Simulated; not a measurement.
**AlH₂F (singlet): one geometry, many settings**

Aim: run AlH₂F (singlet) at one geometry under a spread of methods and options, and see what each costs and gives.

Computed with an electronic-structure code, Gaussian basis. Level: the settings change from run to run.

44 further runs of the same task are left out: 16 for a known fault of the program, 11 that didn't finish, 17 set aside as unsound or not needed. Runs told in other sessions of the task aren't counted.

## (1) What is computed

The geometry is a PBE0/def2-TZVP stationary point (not a proven minimum) of the parent state, kept for this charge and spin.

4 atoms, charge 0, spin multiplicity 1.

Atoms are counted from 1 here; the program's logs count them from 0.

Bond lengths: Al1–F2 1.669 Å, Al1–H3 1.928 Å, Al1–H4 1.928 Å. Angles: F2–Al1–H3 80.3°, F2–Al1–H4 80.3°, H3–Al1–H4 160.7°.

As a file:

```xyz
4
AlFH2
Al    0.00000    0.00000    0.67407
F     0.00000    0.00000   -0.99449
H     0.00000   -1.90080    0.35045
H     0.00000    1.90080    0.35045
```

## (2) HF/STO-3G

File in.yaml:

```yaml
crystal:
  periodic: [false, false, false]
  atoms:
    - {symbol: Al, position_ang: [0.000000, 0.000000, 0.674065]}
    - {symbol: F, position_ang: [0.000000, 0.000000, -0.994493]}
    - {symbol: H, position_ang: [0.000000, -1.900804, 0.350451]}
    - {symbol: H, position_ang: [0.000000, 1.900804, 0.350450]}
basis:
  gaussian: {orbitals: STO-3G}
magnetization: {spin_polarized: true, initial_magnetization: 0}
hamiltonian: {xc: hf}
output: {forces: true, orbitals: {seedname: orbitals}}
```

Launch:

```bash
> dft run in.yaml --threads 1 --pin off --events-out ev --progress --plain --max-ram 2393MiB
```

Log:

```text
Functional definition: HF
  name "HF"
  cite "Fock, Z. Phys. 61, 126 (1930) doi:10.1007/BF01340294"
  parent pbe
  exchange = exact_x
  correlation = 0
192 factors; integrals over basis functions are off by at most 2.5e-5 eV
mean field evaluation 1: about -9195.1020 eV, gradient 1.6e1 eV
mean field evaluation 2: about -9195.1226 eV, gradient 1.6e1 eV
mean field evaluation 4: about -9197.7459 eV, gradient 8.7e-1 eV
mean field evaluation 8: about -9197.7551 eV, gradient 8.2e-6 eV
mean field evaluation 16: about -9198.2744 eV, gradient 1.3e-2 eV
mean field evaluation 32: about -9195.3579 eV, gradient 1.4e1 eV
mean field evaluation 64: about -9198.2059 eV, gradient 1.3e0 eV
mean field -9198.26764843 eV, -338.0301012702 hartree, gradient 1.7e-5 eV, S^2 0.695840; 6 other end points of the search recorded, 0 dependent functions left out
the calculation of the forces begins
reference -9198.26764843 eV, -338.0301012702 hartree; 12, 12 occupied and 4, 4 virtual orbitals, 192 factors
Total energy: -9198.26764843 eV, -338.0301012702 hartree
Atom 0 at     0.000000     0.000000     0.674065 Å, force     0.000000    -0.000001    -4.969413 eV/Å
Atom 1 at     0.000000     0.000000    -0.994493 Å, force    -0.000000     0.000000     1.411279 eV/Å
Atom 2 at     0.000000    -1.900804     0.350451 Å, force     0.000000     2.264808     1.779067 eV/Å
Atom 3 at     0.000000     1.900804     0.350450 Å, force     0.000000    -2.264807     1.779067 eV/Å
Dipole moment:    -0.000000     0.000000     0.669400 e Å
```

Run time: 0.15 s. Hardware: 1 thread of Arm Neoverse V2, shared host.

From the report: ⟨S²⟩ of the determinant 0.696 (pure singlet: 0.00). The determinant of HF (⟨S²⟩ 0.70) is far from a pure spin state, so its energy mixes those of several spin states; that is harmless only where they are near-degenerate.

## (3) NEVPT4(SD)(8,6)/6-31G

Edit in.yaml of step 2 so:

```diff
@@ -8,5 +8,3 @@
 basis:
-  gaussian: {orbitals: STO-3G}
-magnetization: {spin_polarized: true, initial_magnetization: 0}
-hamiltonian: {xc: hf}
-output: {forces: true, orbitals: {seedname: orbitals}}
+  gaussian: {orbitals: 6-31G, point_charges: [{charge: -0.50, position_ang: [3.358, 0.031, 0.994]}]}
+correlation: {method: fic_nevpt4_sd, electrons: all, active_space: {window: {electrons: 8, orbitals: 6}, states: [{multiplicity: 1, weights: [1, 1]}], root: 0}}
```

Same command.

Log:

```text
Functional definition: HF
  name "HF"
  cite "Fock, Z. Phys. 61, 126 (1930) doi:10.1007/BF01340294"
  parent pbe
  exchange = exact_x
  correlation = 0
528 factors; integrals over basis functions are off by at most 6.6e-8 eV
mean field evaluation 1: about -9315.3378 eV, gradient 3.1e1 eV
mean field evaluation 2: about -9315.3435 eV, gradient 3.1e1 eV
mean field evaluation 4: about -9317.3464 eV, gradient 1.3e0 eV
mean field evaluation 8: about -9317.3591 eV, gradient 2.0e-3 eV
mean field -9317.35914838 eV, -342.4066331700 hartree, gradient 2.0e-6 eV, S^2 0.000000; 0 other end points of the search recorded, 0 dependent functions left out; unrestricted orbitals would lower it
reference -9317.35914838 eV, -342.4066331700 hartree; 12, 12 occupied and 14, 14 virtual orbitals, 528 factors
state -9318.17980368 eV, -342.4367916959 hartree
state -9313.77619780 eV, -342.2749621650 hartree
state -9318.17980368 eV, -342.4367916959 hartree; corrected -9322.74723822 eV, -342.6046418196 hartree
state -9313.77619780 eV, -342.2749621650 hartree; corrected -9318.14970165 eV, -342.4356854668 hartree
Total energy: -9322.74723822 eV, -342.6046418196 hartree
```

Run time: 1.2 s. Hardware: 1 thread of Arm Neoverse V2, shared host.

From the report: 225 determinants; active occupations (of the averaged states) 1.99, 1.99, 1.93, 1.49, 0.58, 0.02.

## (4) MP2 on RHF/cc-pVDZ

File in.yaml:

```yaml
crystal:
  periodic: [false, false, false]
  atoms:
    - {symbol: Al, position_ang: [0.000000, 0.000000, 0.674065]}
    - {symbol: F, position_ang: [0.000000, 0.000000, -0.994493]}
    - {symbol: H, position_ang: [0.000000, -1.900804, 0.350451]}
    - {symbol: H, position_ang: [0.000000, 1.900804, 0.350450]}
basis:
  gaussian: {orbitals: cc-pVDZ}
magnetization: {spin_polarized: false}
correlation: {method: mp2, electrons: outside_noble_gas}
```

Launched as before.

Log:

```text
Functional definition: HF
  name "HF"
  cite "Fock, Z. Phys. 61, 126 (1930) doi:10.1007/BF01340294"
  parent pbe
  exchange = exact_x
  correlation = 0
396 factors; integrals over basis functions are off by at most 1.3e-3 eV
mean field evaluation 1: about -9316.5259 eV, gradient 3.1e1 eV
mean field evaluation 2: about -9316.5294 eV, gradient 3.1e1 eV
mean field evaluation 4: about -9318.6251 eV, gradient 1.4e0 eV
mean field evaluation 8: about -9318.6425 eV, gradient 5.2e-4 eV
mean field -9318.64253718 eV, -342.4537968388 hartree, gradient 2.2e-6 eV, S^2 0.000000; 0 other end points of the search recorded, 0 dependent functions left out; unrestricted orbitals would lower it
mean field evaluation 16: about -9318.7775 eV, gradient 9.3e-2 eV
6 core orbitals not correlated: weight in the atoms' cores, before any rotation towards them, 1.000 or more for the frozen orbitals, at most 0.000 for the correlated occupied ones
reference -9318.64253718 eV, -342.4537968388 hartree; 6, 6 occupied and 30, 30 virtual orbitals, 396 factors
second order -7.24165426 eV of doubles, -0.00000000 eV of singles
Total energy: -9325.88419144 eV, -342.7199227243 hartree
```

Wall time 0.21 s (1 thread of Arm Neoverse V2, shared host).

## (5) BCCD on RHF/def2-mTZVP

Edit in.yaml of step 4 so:

```diff
@@ -8,4 +8,7 @@
 basis:
-  gaussian: {orbitals: cc-pVDZ}
+  gaussian: {orbitals: def2-mTZVP, fitting: {mean_field: def2-universal-jkfit}, point_charges: [{charge: -1.00, position_ang: [3.672, 0.802, 0.425]}]}
 magnetization: {spin_polarized: false}
-correlation: {method: mp2, electrons: outside_noble_gas}
+hamiltonian: {pseudopotentials: {relativity: scalar}}
+correlation: {method: bccd, electrons: outside_noble_gas, diis_vectors: 12}
+scf: {lower_state_search: off}
+output: {forces: true}
```

Launched as before.

Log:

```text
Functional definition: HF
  name "HF"
  cite "Fock, Z. Phys. 61, 126 (1930) doi:10.1007/BF01340294"
  parent pbe
  exchange = exact_x
  correlation = 0
these checks for a lower state are left out or cut short: starts, cluster_reference, orbital_swaps, neighbouring_geometries, increment
241 factors; integrals over basis functions are off by at most 1.6e0 eV
mean field evaluation 1: about -9331.0864 eV, gradient 3.4e1 eV
mean field evaluation 2: about -9332.4977 eV, gradient 2.5e1 eV
mean field evaluation 4: about -9333.2846 eV, gradient 3.6e-1 eV
mean field -9333.28549254 eV, -342.9919155226 hartree, gradient 9.0e-7 eV, S^2 0.000000; 0 other end points of the search recorded, 0 dependent functions left out; unrestricted orbitals would lower it
6 core orbitals not correlated: weight in the atoms' cores, before any rotation towards them, 1.000 or more for the frozen orbitals, at most 0.000 for the correlated occupied ones
reference -9333.28549254 eV, -342.9919155226 hartree; 6, 6 occupied and 35, 35 virtual orbitals, 241 factors
second order -7.16366185 eV of doubles, -0.00000000 eV of singles
cycle   1  -7.31221013 eV  change   -1.5e-1 eV  update   1.0e-1
cycle   2  -7.63237246 eV  change   -3.2e-1 eV  update   4.5e-2
cycle   3  -7.77248151 eV  change   -1.4e-1 eV  update   2.7e-2
cycle   4  -7.75544664 eV  change    1.7e-2 eV  update   8.3e-3
cycle   5  -7.75900118 eV  change   -3.6e-3 eV  update   4.8e-3
cycle   6  -7.76189773 eV  change   -2.9e-3 eV  update   2.1e-3
cycle   7  -7.76111507 eV  change    7.8e-4 eV  update   8.2e-4
cycle   8  -7.76103357 eV  change    8.2e-5 eV  update   2.3e-4
cycle   9  -7.76130811 eV  change   -2.7e-4 eV  update   9.5e-5
cycle  10  -7.76142052 eV  change   -1.1e-4 eV  update   3.4e-5
cycle  11  -7.76139708 eV  change    2.3e-5 eV  update   1.5e-5
cycle  12  -7.76138486 eV  change    1.2e-5 eV  update   5.9e-6
the calculation of the forces begins
mean field evaluation 8: about -9333.2855 eV, gradient 9.0e-7 eV
Total energy: -9341.04687739 eV, -343.2771411551 hartree
Relativity: scalar
Atom 0 at     0.000000     0.000000     0.674065 Å, force     1.015930     0.205804    -2.494371 eV/Å
Atom 1 at     0.000000     0.000000    -0.994493 Å, force    -0.332083    -0.057938    -0.806634 eV/Å
Atom 2 at     0.000000    -1.900804     0.350451 Å, force    -0.122468     1.476768     1.555905 eV/Å
Atom 3 at     0.000000     1.900804     0.350450 Å, force    -0.210822    -1.502334     1.541050 eV/Å
Dipole moment:     0.202493     0.093253     0.790522 e Å
Checks for a lower state left out: starts, cluster_reference, orbital_swaps, neighbouring_geometries, increment
```

Run time: 0.87 s. Hardware: 1 thread of Arm Neoverse V2, shared host.

From the report: correlation -7.7614 eV; largest double amplitude 0.16.

## (6) CCSD on UHF/cc-pVDZ

File in.yaml:

```yaml
crystal:
  periodic: [false, false, false]
  atoms:
    - {symbol: Al, position_ang: [0.000000, 0.000000, 0.674065]}
    - {symbol: F, position_ang: [0.000000, 0.000000, -0.994493]}
    - {symbol: H, position_ang: [0.000000, -1.900804, 0.350451]}
    - {symbol: H, position_ang: [0.000000, 1.900804, 0.350450]}
basis:
  gaussian: {orbitals: cc-pVDZ}
magnetization: {spin_polarized: true, initial_magnetization: 0}
correlation: {method: ccsd, electrons: outside_noble_gas}
```

The command is unchanged.

Log:

```text
Functional definition: HF
  name "HF"
  cite "Fock, Z. Phys. 61, 126 (1930) doi:10.1007/BF01340294"
  parent pbe
  exchange = exact_x
  correlation = 0
396 factors; integrals over basis functions are off by at most 1.3e-3 eV
mean field evaluation 1: about -9316.4821 eV, gradient 2.2e1 eV
mean field evaluation 2: about -9316.5170 eV, gradient 2.2e1 eV
mean field evaluation 4: about -9318.6167 eV, gradient 1.0e0 eV
mean field evaluation 8: about -9318.6425 eV, gradient 2.3e-3 eV
mean field evaluation 16: about -9318.7115 eV, gradient 6.3e-1 eV
mean field evaluation 32: about -9318.6425 eV, gradient 1.0e-2 eV
mean field evaluation 64: about -9318.7462 eV, gradient 5.6e-1 eV
mean field evaluation 96: about -9292.2327 eV, gradient 6.0e-2 eV
mean field evaluation 128: about -9318.6425 eV, gradient 5.4e-7 eV
mean field -9318.77820945 eV, -342.4587827025 hartree, gradient 1.8e-6 eV, S^2 0.478169; 5 other end points of the search recorded, 0 dependent functions left out
determinant -9318.77820945 eV, -342.4587827025 hartree, with singles and doubles -9326.49003809 eV, -342.7421871777 hartree
determinant -9315.33485053 eV, -342.3322415963 hartree, with singles and doubles -9323.74219693 eV, -342.6412058777 hartree
determinant -9318.64253718 eV, -342.4537968388 hartree, with singles and doubles -9326.57783499 eV, -342.7454136545 hartree
6 core orbitals not correlated: weight in the atoms' cores, before any rotation towards them, 1.000 or more for the frozen orbitals, at most 0.000 for the correlated occupied ones
reference -9318.77820945 eV, -342.4587827025 hartree; 6, 6 occupied and 30, 30 virtual orbitals, 396 factors
second order -6.82843615 eV of doubles, -0.00000000 eV of singles
cycle   1  -7.72260458 eV  change   -1.1e-2 eV  update   1.1e-2
cycle   2  -7.72935989 eV  change   -6.8e-3 eV  update   7.5e-3
cycle   3  -7.74269723 eV  change   -1.3e-2 eV  update   6.4e-3
cycle   4  -7.74867355 eV  change   -6.0e-3 eV  update   3.0e-3
cycle   5  -7.76015087 eV  change   -1.1e-2 eV  update   1.8e-3
cycle   6  -7.76478934 eV  change   -4.6e-3 eV  update   7.6e-4
cycle   7  -7.76577192 eV  change   -9.8e-4 eV  update   2.4e-4
cycle   8  -7.76573815 eV  change    3.4e-5 eV  update   1.1e-4
cycle   9  -7.76562237 eV  change    1.2e-4 eV  update   4.8e-5
cycle  10  -7.76565373 eV  change   -3.1e-5 eV  update   2.4e-5
cycle  11  -7.76566497 eV  change   -1.1e-5 eV  update   1.3e-5
cycle  12  -7.76567551 eV  change   -1.1e-5 eV  update   5.9e-6
Total energy: -9326.54388496 eV, -342.7441660137 hartree
```

Wall time 1.7 s (1 thread of Arm Neoverse V2, shared host).

From the report: ⟨S²⟩ of the determinant 0.478 (pure singlet: 0.00); correlation -7.7657 eV; T1 0.074; largest double amplitude 0.11.

## (7) NEVPT2(4,9)/6-31G

Edit in.yaml of step 6 so:

```diff
@@ -8,4 +8,4 @@
 basis:
-  gaussian: {orbitals: cc-pVDZ}
-magnetization: {spin_polarized: true, initial_magnetization: 0}
-correlation: {method: ccsd, electrons: outside_noble_gas}
+  gaussian: {orbitals: 6-31G}
+correlation: {method: sc_nevpt2, electrons: outside_noble_gas, active_space: {window: {electrons: 4, orbitals: 9}}}
+scf: {lower_state_search: full}
```

The command is unchanged.

Log:

```text
Functional definition: HF
  name "HF"
  cite "Fock, Z. Phys. 61, 126 (1930) doi:10.1007/BF01340294"
  parent pbe
  exchange = exact_x
  correlation = 0
284 factors; integrals over basis functions are off by at most 2.4e-4 eV
mean field evaluation 1: about -9314.9425 eV, gradient 3.1e1 eV
mean field evaluation 2: about -9314.9479 eV, gradient 3.1e1 eV
mean field evaluation 4: about -9316.9563 eV, gradient 1.3e0 eV
mean field evaluation 8: about -9316.9692 eV, gradient 2.1e-3 eV
mean field -9316.96918013 eV, -342.3923021013 hartree, gradient 2.1e-6 eV, S^2 0.000000; 0 other end points of the search recorded, 0 dependent functions left out; unrestricted orbitals would lower it
reference -9316.96918013 eV, -342.3923021013 hartree; 12, 12 occupied and 14, 14 virtual orbitals, 284 factors
state -9318.75676634 eV, -342.4579946829 hartree
state -9318.75676634 eV, -342.4579946829 hartree; corrected -9322.34725703 eV, -342.5899427821 hartree
Total energy: -9322.34725703 eV, -342.5899427821 hartree
```

Wall time 5.5 s (1 thread of Arm Neoverse V2, shared host).

From the report: 848 determinants; active occupations 1.92, 1.87, 0.15, 0.04, 0.01, 0.00, 0.00, 0.00, 0.00.

## (8) The runs in one table

Where basis and cores are those of an earlier RCCSDT(Q)/cc-pVDZ run (-9326.7657 eV), and the records show the same count of frozen orbitals and kind of state, the miss against it is given; a blank cell means that this couldn't be shown.

```tsv
level	correlated	functions	energy (eV)	from RCCSDT(Q) (meV)	time
HF/STO-3G		16	-9198.2676		0.15 s
NEVPT4(SD)(8,6)/6-31G (lowest root of an average, beside a point charge)	all	26	-9322.7472		1.2 s
MP2 on RHF/cc-pVDZ	outside noble gas	42	-9325.8842	881.5	0.21 s
BCCD on RHF/def2-mTZVP (beside a point charge, relativity set)	outside noble gas	47	-9341.0469		0.87 s
CCSD on UHF/cc-pVDZ	outside noble gas	42	-9326.5439	221.8	1.7 s
NEVPT2(4,9)/6-31G	outside noble gas	26	-9322.3473		5.5 s
```

## (9) What came out

| quantity | value |
| --- | --- |
| runs | 6 |
| quickest | HF/STO-3G, 0.15 s |
| slowest | NEVPT2(4,9)/6-31G, 5.5 s |

In words: Total energies in different bases, with other cores or another treatment of relativity can't be set against each other. NEVPT2(4,9)/6-31G took 37 times as long as HF/STO-3G; the jobs differ in more than the method. Among the correlated runs with a miss given, it spans +222 to +881 meV.
